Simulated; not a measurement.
**CH3+ (singlet): from Hartree-Fock to the top rungs at distance C1–H4 = 0.885 Å, cc-pVDZ**

Aim: climb from Hartree-Fock through coupled cluster and multireference methods for CH3+ (singlet) at one geometry and basis, and see what each rung misses.

Method: cc-pVDZ, core rule «outside noble gas», up to 1 orbitals frozen; program: unnamed code, Gaussian basis.

Plan: UHF; CCSD(T) on RHF; BCCD(T) on RHF; CISD; CCSDT(Q) on RHF; CCSDTQ on RHF; CASSCF and MRCISD+Q, 2 electrons in 2 orbitals; CASSCF and NEVPT2, 2 electrons in 2 orbitals; CASSCF and MRCISD+Q, 6 electrons in 7 orbitals; CASSCF and MRCISD+Q(relaxed), 6 electrons in 7 orbitals; CASSCF and NEVPT2, 6 electrons in 7 orbitals; Full CI.

13 further runs of the same task are left out: 6 that didn't finish, 7 set aside as unsound or not needed.

## (1) The geometry

The geometry derives from a PBE0/def2-TZVP stationary point (not a proven minimum). One bond is set to the value named and the two fragments are kept rigid.

4 atoms, charge 1, spin multiplicity 1.

Atoms are counted from 1 here; the program's logs count them from 0.

Bond lengths: C1–H2 1.093 Å, C1–H3 1.093 Å, C1–H4 0.885 Å. Angles: H2–C1–H3 120.0°, H2–C1–H4 120.0°, H3–C1–H4 120.0°.

In the tables R marks a restricted determinant and U an unrestricted one; 'pair' is the active space of 2 electrons in 2 orbitals; 'valence' is the active space of 6 electrons in 7 orbitals; energies count from the table's Hartree-Fock row.

## (2) UHF

The input, in.yaml:

```yaml
crystal:
  periodic: [false, false, false]
  atoms:
    - {symbol: C, position_ang: [-0.006826, -0.012178, 0.000039]}
    - {symbol: H, position_ang: [1.086326, 0.001719, -0.000195]}
    - {symbol: H, position_ang: [-0.565438, 0.927566, -0.002764]}
    - {symbol: H, position_ang: [-0.439547, -0.784170, 0.002496]}
basis:
  gaussian: {orbitals: cc-pVDZ}
total_charge: 1
magnetization: {spin_polarized: true, initial_magnetization: 0}
hamiltonian: {xc: hf}
output: {orbitals: {seedname: orbitals}}
```

Command:

```
$ dft run in.yaml --threads 1 --pin off --events-out ev --progress --plain --max-ram 2393MiB
```

Output:

```text
Functional definition: HF
  name "HF"
  cite "Fock, Z. Phys. 61, 126 (1930) doi:10.1007/BF01340294"
  parent pbe
  exchange = exact_x
  correlation = 0
259 factors; integrals over basis functions are off by at most 9.5e-4 eV
mean field evaluation 1: about -1065.9568 eV, gradient 9.7e0 eV
mean field evaluation 2: about -1065.9557 eV, gradient 9.7e0 eV
mean field evaluation 4: about -1066.4525 eV, gradient 4.2e-1 eV
mean field evaluation 8: about -1066.4540 eV, gradient 4.7e-6 eV
mean field -1066.45396215 eV, -39.1914602404 hartree, gradient 4.5e-6 eV, S^2 0.000000; 0 other end points of the search recorded, 0 dependent functions left out
reference -1066.45396215 eV, -39.1914602404 hartree; 4, 4 occupied and 25, 25 virtual orbitals, 259 factors
Total energy: -1066.45396215 eV, -39.1914602404 hartree
```

Run time: 0.12 s. Hardware: 1 thread of Intel Xeon Platinum 8488C, shared host.

From the report: ⟨S²⟩ of the determinant 0.000 (pure singlet: 0.00).

The unrestricted search falls back on the restricted solution.

## (3) CCSD(T) on RHF

in.yaml: that of step 2 with these lines changed.

```diff
@@ -10,4 +10,4 @@
 total_charge: 1
-magnetization: {spin_polarized: true, initial_magnetization: 0}
-hamiltonian: {xc: hf}
-output: {orbitals: {seedname: orbitals}}
+magnetization: {spin_polarized: false}
+correlation: {method: ccsd_t, electrons: outside_noble_gas}
+output: {forces: true}
```

The command is unchanged.

Output (excerpt; [...] marks lines left out):

```text
Functional definition: HF
  name "HF"
  cite "Fock, Z. Phys. 61, 126 (1930) doi:10.1007/BF01340294"
  parent pbe
[...]
259 factors; integrals over basis functions are off by at most 9.5e-4 eV
[...]
mean field -1066.45396215 eV, -39.1914602404 hartree, gradient 1.5e-6 eV, S^2 0.000000; 0 other end points of the search recorded, 0 dependent functions left out
1 core orbitals not correlated: weight in the atoms' cores, before any rotation towards them, 1.000 or more for the frozen orbitals, at most 0.000 for the correlated occupied ones
reference -1066.45396215 eV, -39.1914602404 hartree; 3, 3 occupied and 25, 25 virtual orbitals, 259 factors
second order -2.79181800 eV of doubles, -0.00000000 eV of singles
cycle   1  -3.26304583 eV  change   -4.7e-1 eV  update   3.8e-2
[...]
cycle   7  -3.41377688 eV  change   -2.6e-6 eV  update   3.7e-6
perturbative correction -0.04452384 eV, -0.0016362210 hartree
[...]
Total energy: -1069.91226287 eV, -39.3185504479 hartree
Atom 0 at    -0.006826    -0.012178     0.000039 Å, force     7.067398    12.608528    -0.040139 eV/Å
Atom 1 at     1.086326     0.001719    -0.000195 Å, force     0.370018     0.073906    -0.000293 eV/Å
Atom 2 at    -0.565438     0.927566    -0.002764 Å, force    -0.130051     0.354205    -0.001070 eV/Å
Atom 3 at    -0.439547    -0.784170     0.002496 Å, force    -7.307365   -13.036640     0.041501 eV/Å
Dipole moment:     0.014783     0.026374    -0.000084 e Å
```

Wall time 0.24 s (1 thread of Intel Xeon Platinum 8488C, shared host).

From the report: correlation -3.4583 eV; T1 0.004; largest double amplitude 0.06.

## (4) BCCD(T) on RHF

in.yaml: that of step 3 with these lines changed.

```diff
@@ -11,3 +11,2 @@
 magnetization: {spin_polarized: false}
-correlation: {method: ccsd_t, electrons: outside_noble_gas}
-output: {forces: true}
+correlation: {method: bccd_t, electrons: outside_noble_gas}
```

Launched as before.

Output (excerpt; [...] marks lines left out):

```text
Functional definition: HF
  name "HF"
  cite "Fock, Z. Phys. 61, 126 (1930) doi:10.1007/BF01340294"
  parent pbe
[...]
259 factors; integrals over basis functions are off by at most 9.5e-4 eV
[...]
mean field -1066.45396215 eV, -39.1914602404 hartree, gradient 1.5e-6 eV, S^2 0.000000; 0 other end points of the search recorded, 0 dependent functions left out
1 core orbitals not correlated: weight in the atoms' cores, before any rotation towards them, 1.000 or more for the frozen orbitals, at most 0.000 for the correlated occupied ones
reference -1066.45396215 eV, -39.1914602404 hartree; 3, 3 occupied and 25, 25 virtual orbitals, 259 factors
second order -2.79181800 eV of doubles, -0.00000000 eV of singles
cycle   1  -3.26498320 eV  change   -4.7e-1 eV  update   3.8e-2
[...]
cycle   7  -3.41302201 eV  change   -2.8e-6 eV  update   3.7e-6
perturbative correction -0.04524666 eV, -0.0016627839 hartree
Total energy: -1069.91223081 eV, -39.3185492698 hartree
```

It took 0.21 s on 1 thread of Intel Xeon Platinum 8488C, shared host.

From the report: correlation -3.4583 eV; largest double amplitude 0.06.

## (5) CISD

in.yaml: that of step 4 with these lines changed.

```diff
@@ -10,3 +10,2 @@
 total_charge: 1
-magnetization: {spin_polarized: false}
-correlation: {method: bccd_t, electrons: outside_noble_gas}
+correlation: {active_space: {ras: {orbitals: [3, 0, 25], electrons: 6, max_holes: 2, max_particles: 2}, fixed_orbitals: true}}
```

Launched as before.

Output:

```text
Functional definition: HF
  name "HF"
  cite "Fock, Z. Phys. 61, 126 (1930) doi:10.1007/BF01340294"
  parent pbe
  exchange = exact_x
  correlation = 0
259 factors; integrals over basis functions are off by at most 9.5e-4 eV
mean field evaluation 1: about -1065.9568 eV, gradient 1.4e1 eV
mean field evaluation 2: about -1065.9557 eV, gradient 1.4e1 eV
mean field evaluation 4: about -1066.4525 eV, gradient 6.0e-1 eV
mean field evaluation 8: about -1066.4540 eV, gradient 6.8e-7 eV
mean field -1066.45396215 eV, -39.1914602404 hartree, gradient 1.5e-6 eV, S^2 0.000000; 0 other end points of the search recorded, 0 dependent functions left out
reference -1066.45396215 eV, -39.1914602404 hartree; 4, 4 occupied and 25, 25 virtual orbitals, 259 factors
state -1069.78033044 eV, -39.3137020205 hartree
Total energy: -1069.78033044 eV, -39.3137020205 hartree
```

Wall time 0.42 s (1 thread of Intel Xeon Platinum 8488C, shared host).

From the report: 2,272 determinants.

## (6) CCSDT(Q) on RHF

in.yaml: that of step 5 with these lines changed.

```diff
@@ -10,2 +10,3 @@
 total_charge: 1
-correlation: {active_space: {ras: {orbitals: [3, 0, 25], electrons: 6, max_holes: 2, max_particles: 2}, fixed_orbitals: true}}
+magnetization: {spin_polarized: false}
+correlation: {method: ccsdt_q, electrons: outside_noble_gas}
```

Same command.

Output (excerpt; [...] marks lines left out):

```text
Functional definition: HF
  name "HF"
  cite "Fock, Z. Phys. 61, 126 (1930) doi:10.1007/BF01340294"
  parent pbe
[...]
516 factors; integrals over basis functions are off by at most 2.1e-7 eV
[...]
mean field -1066.45396762 eV, -39.1914604414 hartree, gradient 1.5e-6 eV, S^2 0.000000; 0 other end points of the search recorded, 0 dependent functions left out
1 core orbitals not correlated: weight in the atoms' cores, before any rotation towards them, 1.000 or more for the frozen orbitals, at most 0.000 for the correlated occupied ones
reference -1066.45396762 eV, -39.1914604414 hartree; 3, 3 occupied and 25, 25 virtual orbitals, 516 factors
second order -2.79183110 eV of doubles, -0.00000000 eV of singles
cycle   1  -3.26303517 eV  change   -4.7e-1 eV  update   4.1e-2
[...]
cycle  11  -3.46664084 eV  change   -3.7e-7 eV  update   3.7e-7
perturbative correction -0.00128143 eV, -0.0000470916 hartree
Total energy: -1069.92188988 eV, -39.3189042340 hartree
```

Run time: 0.57 s. Hardware: 1 thread of Intel Xeon Platinum 8488C, shared host.

From the report: correlation -3.4679 eV; T1 0.004; largest double amplitude 0.06.

## (7) CCSDTQ on RHF

in.yaml: that of step 6 with these lines changed.

```diff
@@ -11,2 +11,2 @@
 magnetization: {spin_polarized: false}
-correlation: {method: ccsdt_q, electrons: outside_noble_gas}
+correlation: {method: ccsdtq, electrons: outside_noble_gas}
```

The command is unchanged.

Output (excerpt; [...] marks lines left out):

```text
Functional definition: HF
  name "HF"
  cite "Fock, Z. Phys. 61, 126 (1930) doi:10.1007/BF01340294"
  parent pbe
[...]
516 factors; integrals over basis functions are off by at most 2.1e-7 eV
[...]
mean field -1066.45396762 eV, -39.1914604414 hartree, gradient 1.5e-6 eV, S^2 0.000000; 0 other end points of the search recorded, 0 dependent functions left out
1 core orbitals not correlated: weight in the atoms' cores, before any rotation towards them, 1.000 or more for the frozen orbitals, at most 0.000 for the correlated occupied ones
reference -1066.45396762 eV, -39.1914604414 hartree; 3, 3 occupied and 25, 25 virtual orbitals, 516 factors
second order -2.79183110 eV of doubles, -0.00000000 eV of singles
cycle   1  -3.26303517 eV  change   -4.7e-1 eV  update   4.1e-2
[...]
cycle  11  -3.46812472 eV  change    7.9e-8 eV  update   5.1e-7
Total energy: -1069.92209234 eV, -39.3189116741 hartree
```

Run time: 6 s. Hardware: 1 thread of Intel Xeon Platinum 8488C, shared host.

From the report: correlation -3.4681 eV; T1 0.004; largest double amplitude 0.06.

## (8) CASSCF and MRCISD+Q, 2 electrons in 2 orbitals

in.yaml: that of step 7 with these lines changed.

```diff
@@ -10,3 +10,2 @@
 total_charge: 1
-magnetization: {spin_polarized: false}
-correlation: {method: ccsdtq, electrons: outside_noble_gas}
+correlation: {method: fic_mrcisd_q, electrons: outside_noble_gas, active_space: {window: {electrons: 2, orbitals: 2}}}
```

Launched as before.

Output (excerpt; [...] marks lines left out):

```text
Functional definition: HF
  name "HF"
  cite "Fock, Z. Phys. 61, 126 (1930) doi:10.1007/BF01340294"
  parent pbe
[...]
259 factors; integrals over basis functions are off by at most 9.5e-4 eV
[...]
mean field -1066.45396215 eV, -39.1914602404 hartree, gradient 1.5e-6 eV, S^2 0.000000; 0 other end points of the search recorded, 0 dependent functions left out
reference -1066.45396215 eV, -39.1914602404 hartree; 4, 4 occupied and 25, 25 virtual orbitals, 259 factors
state -1066.88171709 eV, -39.2071799446 hartree
contracted CI cycle   1: correlation 0.00000000 eV, 0.0000000000 hartree, residual 1.55e1 eV
contracted CI cycle   2: correlation -2.84290564 eV, -0.1044748552 hartree, residual 2.56e0 eV
contracted CI cycle   3: correlation -2.92307105 eV, -0.1074208799 hartree, residual 5.96e-1 eV
contracted CI cycle   4: correlation -2.92799695 eV, -0.1076019034 hartree, residual 1.64e-1 eV
contracted CI cycle   5: correlation -2.92849323 eV, -0.1076201412 hartree, residual 7.17e-2 eV
contracted CI cycle   6: correlation -2.92858882 eV, -0.1076236542 hartree, residual 2.69e-2 eV
contracted CI cycle   7: correlation -2.92859906 eV, -0.1076240302 hartree, residual 8.15e-3 eV
contracted CI cycle   8: correlation -2.92860002 eV, -0.1076240655 hartree, residual 2.62e-3 eV
contracted CI cycle   9: correlation -2.92860012 eV, -0.1076240692 hartree, residual 7.39e-4 eV
state -1066.88171709 eV, -39.2071799446 hartree; corrected -1069.93282689 eV, -39.3193061617 hartree
Total energy: -1069.93282689 eV, -39.3193061617 hartree
```

Run time: 0.33 s. Hardware: 1 thread of Intel Xeon Platinum 8488C, shared host.

From the report: 4 determinants; active occupations 1.98, 0.02.

(Continued in part 2 of 2.)
